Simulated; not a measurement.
# CH2B (quartet): one geometry, many settings

Aim: run CH2B (quartet) at one geometry under a spread of methods and options, and see what each costs and gives.

The runs use an electronic-structure code, Gaussian basis; the settings change from run to run.

18 further runs of the same task are left out: 6 that didn't finish, 12 set aside as unsound or not needed. Runs told in other sessions of the task aren't counted.

### Step 1. The system

The geometry is a PBE0/def2-TZVP stationary point (not a proven minimum).

4 atoms, charge 0, spin multiplicity 4.

Atoms are counted from 1 here; the program's logs count them from 0.

Bond lengths: B1–C2 1.505 Å, C2–H3 1.092 Å, C2–H4 1.092 Å. Angles: B1–C2–H3 123.3°, B1–C2–H4 123.3°, H3–C2–H4 113.4°.

### Step 2. NEVPT2(5,7)/6-31G*

in.yaml reads:

```yaml
crystal:
  periodic: [false, false, false]
  atoms:
    - {symbol: B, position_ang: [0.000000, 0.000000, 0.898833]}
    - {symbol: C, position_ang: [0.000000, 0.000000, -0.606573]}
    - {symbol: H, position_ang: [0.000000, -0.912704, -1.206376]}
    - {symbol: H, position_ang: [0.000000, 0.912704, -1.206376]}
basis:
  gaussian: {orbitals: "6-31G*"}
magnetization: {spin_polarized: false, initial_magnetization: 3}
correlation: {method: sc_nevpt2, electrons: outside_noble_gas, active_space: {window: {electrons: 5, orbitals: 7}}}
output: {forces: true}
```

On the command line:

```console
$ dft run in.yaml --threads 1 --pin off --events-out ev --progress --plain --max-ram 2393MiB
```

The program printed, shortened:

```text
Functional definition: HF
  name "HF"
  cite "Fock, Z. Phys. 61, 126 (1930) doi:10.1007/BF01340294"
  parent pbe
[...]
349 factors; integrals over basis functions are off by at most 6.7e-4 eV
[...]
mean field -1728.99979270 eV, -63.5395704236 hartree, gradient 3.7e-6 eV, S^2 3.750000; 2 other end points of the search recorded, 0 dependent functions left out
reference -1728.99979270 eV, -63.5395704236 hartree; 8, 5 occupied and 26, 29 virtual orbitals, 349 factors
state -1729.83758346 eV, -63.5703586663 hartree
state -1729.83758346 eV, -63.5703586663 hartree; corrected -1732.90876777 eV, -63.6832226077 hartree
state -1729.76242776 eV, -63.5675967452 hartree
state -1729.76242776 eV, -63.5675967452 hartree; corrected -1732.87736082 eV, -63.6820684237 hartree
state -1729.83758346 eV, -63.5703586663 hartree; corrected -1732.90876777 eV, -63.6832226077 hartree
[...]
Total energy: -1732.90876777 eV, -63.6832226077 hartree
Atom 0 at     0.000000     0.000000     0.898833 Å, force    -0.000000     0.000000     0.688233 eV/Å
Atom 1 at     0.000000     0.000000    -0.606573 Å, force     0.000000    -0.000000    -1.006185 eV/Å
Atom 2 at     0.000000    -0.912704    -1.206376 Å, force    -0.000000     0.171397     0.158976 eV/Å
Atom 3 at     0.000000     0.912704    -1.206376 Å, force     0.000000    -0.171397     0.158976 eV/Å
Dipole moment:     0.000000    -0.000000    -0.287805 e Å
```

Wall time 1.6 s (1 thread of INTEL XEON PLATINUM 8581C at 2.10GHz, shared host).

From the report: 68 determinants; active occupations 1.97, 1.00, 1.00, 0.99, 0.02, 0.01, 0.00.

### Step 3. CISDT/6-31G

in.yaml, as its differences from that of step 2:

```diff
@@ -8,5 +8,4 @@
 basis:
-  gaussian: {orbitals: "6-31G*"}
+  gaussian: {orbitals: 6-31G}
 magnetization: {spin_polarized: false, initial_magnetization: 3}
-correlation: {method: sc_nevpt2, electrons: outside_noble_gas, active_space: {window: {electrons: 5, orbitals: 7}}}
-output: {forces: true}
+correlation: {active_space: {ras: {orbitals: [3, 3, 14], electrons: 9, max_holes: 3, max_particles: 3}, fixed_orbitals: true}}
```

Same command.

The program printed:

```text
Functional definition: HF
  name "HF"
  cite "Fock, Z. Phys. 61, 126 (1930) doi:10.1007/BF01340294"
  parent pbe
  exchange = exact_x
  correlation = 0
317 factors; integrals over basis functions are off by at most 2.6e-4 eV
mean field evaluation 1: about -1726.9645 eV, gradient 1.1e1 eV
mean field evaluation 2: about -1726.9658 eV, gradient 1.1e1 eV
mean field evaluation 4: about -1728.5352 eV, gradient 1.4e0 eV
mean field evaluation 8: about -1728.5475 eV, gradient 6.7e-4 eV
mean field evaluation 16: about -1728.4352 eV, gradient 1.2e0 eV
mean field -1728.54753783 eV, -63.5229503635 hartree, gradient 1.7e-6 eV, S^2 3.750000; 2 other end points of the search recorded, 0 dependent functions left out
reference -1728.54753783 eV, -63.5229503635 hartree; 8, 5 occupied and 14, 17 virtual orbitals, 317 factors
state -1731.60225777 eV, -63.6352092511 hartree
Total energy: -1731.60225777 eV, -63.6352092511 hartree
```

Run time: 4.1 s. Hardware: 1 thread of INTEL XEON PLATINUM 8581C at 2.10GHz, shared host.

From the report: 98,739 determinants.

### Step 4. CASSCF(7,5)/6-31G*

in.yaml, as its differences from that of step 3:

```diff
@@ -8,4 +8,5 @@
 basis:
-  gaussian: {orbitals: 6-31G}
+  gaussian: {orbitals: "6-31G*"}
 magnetization: {spin_polarized: false, initial_magnetization: 3}
-correlation: {active_space: {ras: {orbitals: [3, 3, 14], electrons: 9, max_holes: 3, max_particles: 3}, fixed_orbitals: true}}
+correlation: {active_space: {window: {electrons: 7, orbitals: 5}}}
+output: {forces: true}
```

Same command.

The program printed, shortened:

```text
Functional definition: HF
  name "HF"
  cite "Fock, Z. Phys. 61, 126 (1930) doi:10.1007/BF01340294"
  parent pbe
[...]
349 factors; integrals over basis functions are off by at most 6.7e-4 eV
[...]
mean field -1728.99979270 eV, -63.5395704236 hartree, gradient 3.7e-6 eV, S^2 3.750000; 2 other end points of the search recorded, 0 dependent functions left out
reference -1728.99979270 eV, -63.5395704236 hartree; 8, 5 occupied and 26, 29 virtual orbitals, 349 factors
state -1729.00030898 eV, -63.5395893965 hartree
[...]
Total energy: -1729.00030898 eV, -63.5395893965 hartree
Atom 0 at     0.000000     0.000000     0.898833 Å, force    -0.000000    -0.000000     0.235482 eV/Å
Atom 1 at     0.000000     0.000000    -0.606573 Å, force     0.000000     0.000000    -0.696366 eV/Å
Atom 2 at     0.000000    -0.912704    -1.206376 Å, force     0.000000     0.392567     0.230442 eV/Å
Atom 3 at     0.000000     0.912704    -1.206376 Å, force    -0.000000    -0.392567     0.230442 eV/Å
Dipole moment:    -0.000000    -0.000000    -0.232164 e Å
```

Run time: 0.66 s. Hardware: 1 thread of INTEL XEON PLATINUM 8581C at 2.10GHz, shared host.

From the report: 10 determinants; active occupations 2.00, 2.00, 1.00, 1.00, 1.00.

### Step 5. MP2 on UHF/6-31G

in.yaml, as its differences from that of step 4:

```diff
@@ -8,5 +8,4 @@
 basis:
-  gaussian: {orbitals: "6-31G*"}
-magnetization: {spin_polarized: false, initial_magnetization: 3}
-correlation: {active_space: {window: {electrons: 7, orbitals: 5}}}
-output: {forces: true}
+  gaussian: {orbitals: 6-31G}
+magnetization: {spin_polarized: true, initial_magnetization: 3}
+correlation: {method: mp2, electrons: outside_noble_gas}
```

Launched as before.

The program printed:

```text
Functional definition: HF
  name "HF"
  cite "Fock, Z. Phys. 61, 126 (1930) doi:10.1007/BF01340294"
  parent pbe
  exchange = exact_x
  correlation = 0
317 factors; integrals over basis functions are off by at most 2.6e-4 eV
mean field evaluation 1: about -1726.9525 eV, gradient 9.9e0 eV
mean field evaluation 2: about -1726.9548 eV, gradient 9.9e0 eV
mean field evaluation 4: about -1728.5229 eV, gradient 1.5e0 eV
mean field evaluation 8: about -1728.5818 eV, gradient 4.3e-4 eV
mean field evaluation 16: about -1728.5800 eV, gradient 3.5e-1 eV
mean field -1728.58155672 eV, -63.5242005349 hartree, gradient 2.4e-6 eV, S^2 3.753196; 2 other end points of the search recorded, 0 dependent functions left out
2 core orbitals not correlated: weight in the atoms' cores, before any rotation towards them, 1.000 or more for the frozen orbitals, at most 0.000 for the correlated occupied ones
reference -1728.58155672 eV, -63.5242005349 hartree; 6, 3 occupied and 14, 17 virtual orbitals, 317 factors
second order -2.46631263 eV of doubles, -0.00000000 eV of singles
Total energy: -1731.04786935 eV, -63.6148358523 hartree
```

Wall time 0.12 s (1 thread of INTEL XEON PLATINUM 8581C at 2.10GHz, shared host).

From the report: ⟨S²⟩ of the determinant 3.753 (pure quartet: 3.75).

### Step 6. CCSD(T) on ROHF/def2-SVPD

in.yaml, as its differences from that of step 5:

```diff
@@ -8,4 +8,5 @@
 basis:
-  gaussian: {orbitals: 6-31G}
-magnetization: {spin_polarized: true, initial_magnetization: 3}
-correlation: {method: mp2, electrons: outside_noble_gas}
+  gaussian: {orbitals: def2-SVPD}
+magnetization: {spin_polarized: false, initial_magnetization: 3}
+correlation: {method: ccsd_t, electrons: valence}
+accuracy: high
```

Launched as before.

The program printed, shortened:

```text
Functional definition: HF
  name "HF"
  cite "Fock, Z. Phys. 61, 126 (1930) doi:10.1007/BF01340294"
  parent pbe
[...]
1137 factors; integrals over basis functions are off by at most 3.4e-9 eV
[...]
mean field -1727.81302870 eV, -63.4959576509 hartree, gradient 2.8e-8 eV, S^2 3.750000; 3 other end points of the search recorded, 0 dependent functions left out
[...]
determinant -1727.81302870 eV, -63.4959576509 hartree, with singles and doubles -1732.85077308 eV, -63.6810913422 hartree
determinant -1726.54736447 eV, -63.4494453484 hartree, with singles and doubles -1731.50502965 eV, -63.6316361835 hartree
2 core orbitals not correlated: weight in the atoms' cores, before any rotation towards them, 1.000 or more for the frozen orbitals, at most 0.000 for the correlated occupied ones
reference -1727.81302870 eV, -63.4959576509 hartree; 6, 3 occupied and 48, 51 virtual orbitals, 1137 factors
second order -4.29222216 eV of doubles, -0.04629156 eV of singles
cycle   1  -5.02622471 eV  change   -1.9e-1 eV  update   1.9e-2
[...]
cycle  20  -5.04405826 eV  change   4.1e-11 eV  update  7.7e-10
perturbative correction -0.14631514 eV, -0.0053769821 hartree
Total energy: -1733.00340210 eV, -63.6867003552 hartree
```

It took 3.3 s on 1 thread of INTEL XEON PLATINUM 8581C at 2.10GHz, shared host; peak memory 0.32 GiB.

From the report: correlation -5.1904 eV; T1 0.017; largest double amplitude 0.03.

### Step 7. The runs in one table

Where basis and cores are those of an earlier FCI/6-31G run (-1731.7035 eV), and the records show the same count of frozen orbitals and kind of state, the miss against it is given; a blank cell means that this couldn't be shown.

| level | correlated | functions | energy (eV) | from FCI (meV) | time |
| --- | --- | --- | --- | --- | --- |
| NEVPT2(5,7)/6-31G* | outside noble gas | 34 | -1732.9088 |  | 1.6 s |
| CISDT/6-31G | outside noble gas | 22 | -1731.6023 | 101.3 | 4.1 s |
| CASSCF(7,5)/6-31G* |  | 34 | -1729.0003 |  | 0.66 s |
| MP2 on UHF/6-31G | outside noble gas | 22 | -1731.0479 | 655.7 | 0.12 s |
| CCSD(T) on ROHF/def2-SVPD | valence | 56 | -1733.0034 |  | 3.3 s |

### Step 8. Summary of results

```
quantity                     value
    runs                         5
quickest  MP2 on UHF/6-31G, 0.12 s
 slowest        CISDT/6-31G, 4.1 s
```

Total energies in different bases, with other cores or another treatment of relativity can't be set against each other. CISDT/6-31G took 34 times as long as MP2 on UHF/6-31G; the jobs differ in more than the method. Among the correlated runs with a miss given, it spans +101 to +656 meV.

Hardware used for the timed runs behind this: one thread of Intel Xeon Platinum 8581C. The machines were shared with other jobs. The program was a development build.
